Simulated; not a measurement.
Task: CdTe (zinc blende, space group No. 216) is relaxed with DFT-r²SCAN with PAW potentials. What lattice parameters of the conventional cell result?

Result: a = 6.559 Å.

Task: Is it a metal or does it have a gap at this level?

Result: A gap of 1.16 eV, direct.

Measured, for comparison: gap (eV) 1.63 [direct; static lattice; as given in Anna Miglio, Véronique Brousseau-Couture, Emile Godbout et al., npj Computational Materials (2020), arXiv:2011.12765] against 1.16; a (Å) 6.480 [room temperature; as given in M J Lucero, T M Henderson, G E Scuseria, Journal of Physics Condensed Matter (2012), arXiv:1111.4515] against 6.559. The calculation is for a static lattice.

Space group F-43m (zinc blende). Symmetry was held in the r²SCAN relaxation; of distortions, only those at the zone centre were tested. Spin–orbit coupling is left out.

Potentials: the earlier of the program's two PAW sets. The files were generated under PBE; for other functionals the program regenerates the frozen cores, and for LDA and PBEsol the local potential too.
